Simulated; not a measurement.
Q: ZnF2 (rutile, space group No. 136) is relaxed with PBEsol (plane waves, PAW). What lattice parameters of the conventional cell result?

A: a = 4.717 Å, c = 3.129 Å.

Q: Give the free coordinates with the occupied sites.

A: In one choice of origin and axes:

```csv
atom,site,symmetry,x,y,z
Zn,2a,m.mm,0.0000,0.0000,0.0000
F,4f,m.2m,0.3038,0.3038,0.0000
```

Q: Is it a metal or does it have a gap at this level?

A: A gap of 3.45 eV, direct.

Measured, for comparison: gap (eV) 7.50 [temperature not stated; as given in Dominik Kurzydłowski, Anna Oleksiak, Sharad Babu Pillai et al., Inorganic Chemistry (2020), arXiv:1912.01850] against 3.45; a (Å) 4.704 [room temperature; as given in Dominik Kurzydłowski, Anna Oleksiak, Sharad Babu Pillai et al., Inorganic Chemistry (2020), arXiv:1912.01850] against 4.717; c (Å) 3.134 [room temperature; as given in Dominik Kurzydłowski, Anna Oleksiak, Sharad Babu Pillai et al., Inorganic Chemistry (2020), arXiv:1912.01850] against 3.129. The calculation is for a static lattice.

Space group P4_2/mnm (rutile). The cell was relaxed with PBEsol under the symmetry of its start.

Potentials: the later of the program's two PAW sets.
